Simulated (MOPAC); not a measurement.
A run for MOPAC: PM6 on F2, a point of a bond scan (R = 2.444 Å).

```
PM6 1SCF PRECISE CHARGE=0 THREADS=1
F2

F     -0.00000000 1    -0.00000000 1    -0.69823212 1
F      0.00000000 1     0.00000000 1     1.74558030 1
```

It printed:

```
*******************************************************************************
 **                                                                           **
 **                              MOPAC v23.2.5                                **
 **                                                                           **
 *******************************************************************************
 ** MOPAC's Digital Object Identifier: https://doi.org/10.5281/zenodo.6511958 **
 **                                                                           **
 ** Please cite the open-source release paper for use of this MOPAC version:  **
 ** J. E. Moussa and J. J. P. Stewart (2026)                                  **
 ** MOPAC: An open-source semiempirical molecular orbital program             **
 ** J. Open Source Softw., 11(119), 8025, https://doi.org/10.21105/joss.08025 **
 *******************************************************************************

                              PM6 CALCULATION RESULTS

 *******************************************************************************
 *  PM6        - The PM6 Hamiltonian to be used
 *
 *
 *
 *                 CHARGE ON SYSTEM = 0
 *
 *
 *
 *  PRECISE    - TIGHTER CRITERIA TO BE USED
 *  1SCF       - DO 1 SCF AND THEN STOP
 *  THREADS=1  - MULTI-THREADING NOT USED
 *  T=         - A TIME OF 172800.0 SECONDS REQUESTED
 *  DUMP=N     - RESTART FILE WRITTEN EVERY 7200.0 SECONDS REQUESTED
 *******************************************************************************
PM6 1SCF PRECISE CHARGE=0 THREADS=1
 F2

   ATOM   CHEMICAL          X               Y               Z
  NUMBER   SYMBOL      (ANGSTROMS)     (ANGSTROMS)     (ANGSTROMS)

     1       F         -0.00000000  *  -0.00000000  *  -0.69823212  *
     2       F          0.00000000  *   0.00000000  *   1.74558030  *



          CARTESIAN COORDINATES

    NO.       ATOM           X           Y           Z

     1         F         -0.0000     -0.0000     -0.6982
     2         F          0.0000      0.0000      1.7456

 General Reference for PM6:
 "Optimization of Parameters for Semiempirical Methods V: Modification of NDDO Approximations
 and Application to 70 Elements", J. J. P. Stewart, J. Mol. Mod., 13, 1173-1213 (2007)
 URL: https://link.springer.com/article/10.1007/s00894-007-0233-4

           Empirical Formula: F2  =     2 atoms



      MOLECULAR POINT GROUP   :   D*h


      RHF CALCULATION, NO. OF DOUBLY OCCUPIED LEVELS = 7


 -------------------------------------------------------------------------------
 PM6 1SCF PRECISE CHARGE=0 THREADS=1
 F2



     1SCF WAS SPECIFIED, SO BFGS WAS NOT USED
     SCF FIELD WAS ACHIEVED


                              PM6 CALCULATION
                                                       MOPAC v23.2.5 Linux




          FINAL HEAT OF FORMATION =         68.70482 KCAL/MOL =     287.46096 KJ/MOL


          COSMO AREA              =         62.39 SQUARE ANGSTROMS
          COSMO VOLUME            =         41.42 CUBIC ANGSTROMS

          IONIZATION POTENTIAL    =         10.635803 EV
          HOMO LUMO ENERGIES (EV) =        -10.636 -4.966
          NO. OF FILLED LEVELS    =          7
          MOLECULAR WEIGHT        =         37.9968         POINT GROUP:  D*h

          MOLECULAR DIMENSIONS (Angstroms)

            Atom       Atom       Distance
            F     2    F     1     2.44381
            F     2    F     1     0.00000
            F     1    F     2     0.00000


          SCF CALCULATIONS        =          1





   ATOM   CHEMICAL          X               Y               Z
  NUMBER   SYMBOL      (ANGSTROMS)     (ANGSTROMS)     (ANGSTROMS)

     1       F         -0.00000000  *  -0.00000000  *  -0.69823212  *
     2       F          0.00000000  *   0.00000000  *   1.74558030  *

                             CARTESIAN COORDINATES

   1    F       -0.000000000    -0.000000000    -0.698232120
   2    F        0.000000000     0.000000000     1.745580300


           Empirical Formula: F2  =     2 atoms



      MOLECULAR POINT GROUP   :   D*h


                  EIGENVALUES
 -41.91730 -41.88722 -16.71336 -16.71336 -16.68801 -16.68801 -10.63580  -4.96551


              NET ATOMIC CHARGES AND DIPOLE CONTRIBUTIONS

  ATOM NO.   TYPE          CHARGE      No. of ELECS.   s-Pop       p-Pop
    1          F          -0.000000        7.0000     1.99998     5.00002
    2          F           0.000000        7.0000     1.99998     5.00002
 DIPOLE           X         Y         Z       TOTAL
 POINT-CHG.     0.000     0.000     0.000     0.000
 HYBRID         0.000     0.000    -0.000     0.000
 SUM            0.000     0.000     0.000     0.000


          ATOMIC ORBITAL ELECTRON POPULATIONS

     Atom    s        px        py        pz
    1  F   1.99998   2.00000   2.00000   1.00002
    2  F   1.99998   2.00000   2.00000   1.00002

 **********************
 *                    *
 * JOB ENDED NORMALLY *
 *                    *
 **********************




 == MOPAC DONE ==
```

The run finished.

Cost: about 0.020 core-seconds (a rough figure).
